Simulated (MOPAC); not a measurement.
# C3H4 (cyclopropene): PM6-D3

What is the adiabatic ionisation energy of C3H4 (cyclopropene) at PM6-D3? 

The calculation is run with MOPAC 23.2.5.

15 further runs of the same task are left out: 15 set aside as unsound or not needed.

**What was measured.**

NIST CCCBDB quotes, for the gas: dipole moment 0.45 D.

How close the calculation comes is told below.

## 1. The structure to begin with

C3H4: 7 atoms, total charge 0, spin state singlet. As SMILES, `C1=CC1`. All atoms were displaced at random from a relaxed shape. The run starts from this shape.

Bond lengths: C1–C2 1.320 Å, C1–C3 1.499 Å, C2–C3 1.493 Å, C1–H4 1.043 Å, C2–H5 1.061 Å, C3–H6 1.085 Å, C3–H7 1.084 Å. Some angles: C1–C2–C3 64.1°, C2–C1–C3 63.6°, C1–C3–C2 52.3°, C1–C2–H5 149.6°, C3–C2–H5 146.3°, C2–C1–H4 152.2°, C3–C1–H4 144.2°, C1–C3–H6 119.2°, C1–C3–H7 118.9°, C2–C3–H6 119.3°.

## 2. A geometry optimisation at PM6-D3

The input, mol.mop:

```
EF DISP GNORM=0.01 GRADIENTS MULLIK CYCLES=300 PM6-D3 AUX(PRECISION=9) THREADS=1
optimise of C3H4

C     -0.760213 1    -0.250433 1    -0.377207 1
C      0.240255 1     0.568088 1    -0.642123 1
C      0.338207 1    -0.188568 1     0.641329 1
H     -1.669246 1    -0.703576 1    -0.615068 1
H      0.689454 1     1.288480 1    -1.278305 1
H      0.162045 1     0.330109 1     1.577828 1
H      1.040051 1    -1.012054 1     0.705470 1
```

Run with:

```
$ mopac mol.mop
```

mol.out, cut to the lines that bear on the results:

```text
MOPAC v23.2.5
PM6-D3 CALCULATION RESULTS
[...]
 *  GNORM      - EXIT WHEN GRADIENT NORM DROPS BELOW 0.010
[...]
           Empirical Formula: C3 H4  =     7 atoms
      MOLECULAR POINT GROUP   :   C2v
[...]
 CYCLE:     1 TIME:   0.008 TIME LEFT:  2.00D  GRAD.:    68.074 HEAT:  61.28315
[...]
 CYCLE:    32 TIME:   0.000 TIME LEFT:  2.00D  GRAD.:     0.012 HEAT:  60.58144
[...]
     SCF FIELD WAS ACHIEVED
[...]
     *    WARNING - An energy term is incorrect or missing!
     *    FINAL HEAT OF FORMATION     =     60.58144 KCAL/MOL
     *    SUM OF CONTRIBUTIONS TO HoF =     60.54098 KCAL/MOL
     *                     DIFFERENCE =      0.04046 KCAL/MOL
          TOTAL ENERGY            =       -419.21486 EV
          ELECTRONIC ENERGY       =      -1208.50762 EV
          CORE-CORE REPULSION     =        789.29276 EV
          COSMO AREA              =         83.94 SQUARE ANGSTROMS
          COSMO VOLUME            =         66.75 CUBIC ANGSTROMS
          GRADIENT NORM           =          0.01207          =       0.00456 PER ATOM
          IONIZATION POTENTIAL    =         10.018645 EV
          HOMO LUMO ENERGIES (EV) =        -10.019  0.814
          NO. OF FILLED LEVELS    =          8
          MOLECULAR WEIGHT        =         40.0646         POINT GROUP:  C2v
[...]
                             CARTESIAN COORDINATES
   1    C       -0.766073075    -0.251799764    -0.386605084
   2    C        0.229866206     0.577278946    -0.657445072
   3    C        0.339557494    -0.187944415     0.638841166
   4    H       -1.679445952    -0.714113675    -0.599529754
   5    H        0.720450868     1.283506032    -1.252423275
   6    H        0.184110430     0.310561718     1.593004216
   7    H        1.048619037    -1.006157442     0.742797975
           Empirical Formula: C3 H4  =     7 atoms
      MOLECULAR POINT GROUP   :   C2v
[...]
              NET ATOMIC CHARGES AND DIPOLE CONTRIBUTIONS
  ATOM NO.   TYPE          CHARGE      No. of ELECS.   s-Pop       p-Pop
    1          C          -0.161982        4.1620     1.11442     3.04756
    2          C          -0.161931        4.1619     1.11443     3.04750
    3          C          -0.348430        4.3484     1.07661     3.27182
    4          H           0.183936        0.8161     0.81606
    5          H           0.183943        0.8161     0.81606
    6          H           0.152232        0.8478     0.84777
    7          H           0.152232        0.8478     0.84777
 DIPOLE           X         Y         Z       TOTAL
 POINT-CHG.    -0.097     0.056    -0.185     0.216
 HYBRID         0.021    -0.012     0.041     0.047
 SUM           -0.076     0.044    -0.145     0.169
[...]
 * JOB ENDED NORMALLY *
[...]
```

It took 0.14 s on 1 thread of AMD EPYC 7R43 (Zen 3), shared host.

The path in brief:

| step | energy from the first frame kept (eV) | largest force (eV/Å) |
| --- | --- | --- |
| 0 | 0.0000 | 2.2494 |
| 2 | -0.0143 | 0.7745 |
| 4 | -0.0255 | 0.3392 |
| 6 | -0.0289 | 0.1302 |
| 8 | -0.0299 | 0.0954 |
| 10 | -0.0303 | 0.0323 |
| 12 | -0.0304 | 0.0087 |
| 14 | -0.0304 | 0.0022 |
| 16 | -0.0304 | 0.0012 |
| 18 | -0.0304 | 0.0008 |
| 20 | -0.0304 | 0.0006 |
| 22 | -0.0304 | 0.0003 |
| 24 | -0.0304 | 0.0003 |
| 26 | -0.0304 | 0.0003 |
| 28 | -0.0304 | 0.0003 |
| 30 | -0.0304 | 0.0003 |
| 31 | -0.0304 | 0.0003 |

After the run. Bond lengths: C1–C2 1.324 Å, C1–C3 1.509 Å, C2–C3 1.509 Å, C1–H4 1.046 Å, C2–H5 1.046 Å, C3–H6 1.088 Å, C3–H7 1.088 Å. Some angles: C1–C2–C3 64.0°, C2–C1–C3 64.0°, C1–C3–C2 52.0°, C1–C2–H5 153.2°, C3–C2–H5 142.8°, C2–C1–H4 153.2°, C3–C1–H4 142.8°, C1–C3–H6 120.7°, C1–C3–H7 120.7°, C2–C3–H6 120.7°.

## 3. The doublet cation: a geometry optimisation at PM6-D3

The input, calc.mop:

```
PM6-D3 UHF DISP CYCLES=300 CHARGE=1 GNORM=0.05 DOUBLET AUX(PRECISION=6) T=10M THREADS=1
optimise of C3H4

C -0.766073 1 -0.251800 1 -0.386605 1
C 0.229866 1 0.577279 1 -0.657445 1
C 0.339557 1 -0.187944 1 0.638841 1
H -1.679446 1 -0.714114 1 -0.599530 1
H 0.720451 1 1.283506 1 -1.252423 1
H 0.184110 1 0.310562 1 1.593004 1
H 1.048619 1 -1.006157 1 0.742798 1
```

Run with:

```
$ mopac calc.mop
```

calc.out, cut to the lines that bear on the results:

```text
MOPAC v23.2.5
PM6-D3 CALCULATION RESULTS
[...]
 *  GNORM      - EXIT WHEN GRADIENT NORM DROPS BELOW 0.050
[...]
           Empirical Formula: C3 H4  =     7 atoms
      MOLECULAR POINT GROUP   :   C2v
[...]
 CYCLE:     1 TIME:   0.016 TIME LEFT: 10.00M  GRAD.:   167.063 HEAT:  286.0791
[...]
 CYCLE:    25 TIME:   0.000 TIME LEFT: 10.00M  GRAD.:     0.042 HEAT:  278.6576
[...]
     SCF FIELD WAS ACHIEVED
[...]
                              SUM =        278.65756 KCAL/MOL = FINAL HEAT OF FORMATION
          TOTAL ENERGY            =       -409.75500 EV
          ELECTRONIC ENERGY       =      -1193.44171 EV
          CORE-CORE REPULSION     =        783.68671 EV
          COSMO AREA              =         83.65 SQUARE ANGSTROMS
          COSMO VOLUME            =         66.41 CUBIC ANGSTROMS
          GRADIENT NORM           =          0.04234          =       0.01600 PER ATOM
          IONIZATION POTENTIAL    =         17.005785 EV
          ALPHA SOMO LUMO (EV)    =        -17.006 -7.290
          BETA  SOMO LUMO (EV)    =        -19.193 -8.776
          NO. OF ALPHA ELECTRONS  =          8
          NO. OF BETA  ELECTRONS  =          7
          MOLECULAR WEIGHT        =         40.0646         POINT GROUP:  C2v
[...]
              NET ATOMIC CHARGES AND DIPOLE CONTRIBUTIONS
  ATOM NO.   TYPE          CHARGE      No. of ELECS.   s-Pop       p-Pop
    1          C           0.161806        3.8382     1.17843     2.65976
    2          C           0.161945        3.8381     1.17844     2.65962
    3          C          -0.454416        4.4544     1.10023     3.35418
    4          H           0.253172        0.7468     0.74683
    5          H           0.253193        0.7468     0.74681
    6          H           0.312153        0.6878     0.68785
    7          H           0.312148        0.6879     0.68785
 DIPOLE           X         Y         Z       TOTAL
 POINT-CHG.    -0.064     0.037    -0.123     0.143
 HYBRID         0.097    -0.056     0.185     0.216
 SUM            0.033    -0.019     0.062     0.073
[...]
                    (S**2)  =    0.752775
[...]
 * JOB ENDED NORMALLY *
[...]
```

It took 0.14 s on 1 thread of AMD EPYC 7R43 (Zen 3), shared host.

The path in brief:

| step | energy from the first frame kept (eV) | largest force (eV/Å) |
| --- | --- | --- |
| 0 | 0.0000 | 4.2882 |
| 1 | -0.2154 | 2.3342 |
| 2 | -0.2415 | 2.3989 |
| 3 | -0.2945 | 0.6769 |
| 4 | -0.3064 | 0.5114 |
| 5 | -0.3133 | 0.4053 |
| 6 | -0.3179 | 0.1990 |
| 7 | -0.3188 | 0.2757 |
| 8 | -0.3206 | 0.1190 |
| 9 | -0.3211 | 0.0503 |
| 10 | -0.3216 | 0.0452 |
| 11 | -0.3217 | 0.0224 |
| 12 | -0.3218 | 0.0193 |
| 13 | -0.3218 | 0.0077 |
| 14 | -0.3218 | 0.0060 |
| 15 | -0.3218 | 0.0041 |
| 16 | -0.3218 | 0.0036 |
| 17 | -0.3218 | 0.0027 |
| 18 | -0.3218 | 0.0021 |
| 19 | -0.3218 | 0.0019 |
| 20 | -0.3218 | 0.0017 |
| 21 | -0.3218 | 0.0048 |
| 22 | -0.3218 | 0.0024 |
| 23 | -0.3218 | 0.0031 |
| 24 | -0.3218 | 0.0012 |

After the run. Bond lengths: C1–C2 1.393 Å, C1–C3 1.456 Å, C2–C3 1.455 Å, C1–H4 1.074 Å, C2–H5 1.074 Å, C3–H6 1.130 Å, C3–H7 1.130 Å. Some angles: C1–C2–C3 61.4°, C2–C1–C3 61.4°, C1–C3–C2 57.2°, C1–C2–H5 151.6°, C3–C2–H5 147.0°, C2–C1–H4 151.6°, C3–C1–H4 146.9°, C1–C3–H6 125.8°, C1–C3–H7 125.9°, C2–C3–H6 125.9°.

## 4. Outcome

At PM6-D3:

| quantity | value |
| --- | --- |
| run 1, PM6-D3: total energy at the end | -15.40586 Eh |
| run 1, PM6-D3: dipole moment | 0.17 D |
| run 1, PM6-D3: HOMO energy | -10.02 eV |
| run 1, PM6-D3: LUMO energy | 0.81 eV |
| run 1, PM6-D3: HOMO–LUMO gap | 10.83 eV |
| run 1, PM6-D3: dispersion energy | -2.06 kJ/mol |
| run 1, PM6-D3: heat of formation | 60.6 kcal/mol |
| doublet cation: total energy at the end | -15.05822 Eh |
| doublet cation: HOMO energy (over α and β) | -17.01 eV |
| doublet cation: LUMO energy (over α and β) | -8.78 eV |
| doublet cation: dispersion energy | -2.19 kJ/mol |
| doublet cation: heat of formation | 278.7 kcal/mol |
| doublet cation: ⟨S²⟩ | 0.753 |
| adiabatic ionisation energy (to the doublet cation, no zero-point term) | 9.457 eV |

What this shows: The adiabatic ionisation energy (to the doublet cation, no zero-point term) is 9.46 eV (218 kcal/mol). The optimisation (run 1, PM6-D3) took 31 steps and changed the energy by -0.030 eV. The measured dipole moment is 0.45 D (NIST CCCBDB); the computed value is 0.28 D (62 %) too low. The optimisation (doublet cation) took 24 steps and changed the energy by -0.322 eV.
